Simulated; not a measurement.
BN (zinc blende, space group No. 216) is relaxed with plane-wave PAW LDA. What lattice parameters of the conventional cell result?

a = 3.581 Å.

Is it a metal or does it have a gap at this level?

A gap of 4.39 eV, indirect.

Measured, for comparison: gap (eV) 6.20 [room temperature; 300 K; as given in arXiv:1206.3780] against 4.39; a (Å) 3.593 [static lattice; 0 K; as given in Tamar Goldzak, Xiao Wang, Hong-Zhou Ye et al., The Journal of Chemical Physics (2022), arXiv:2208.04865] against 3.581. The calculation is for a static lattice.

Space group F-43m (zinc blende). Symmetry was held in the LDA relaxation; phonons on a q-mesh show no instability.

Potentials: the later of the program's two PAW sets.
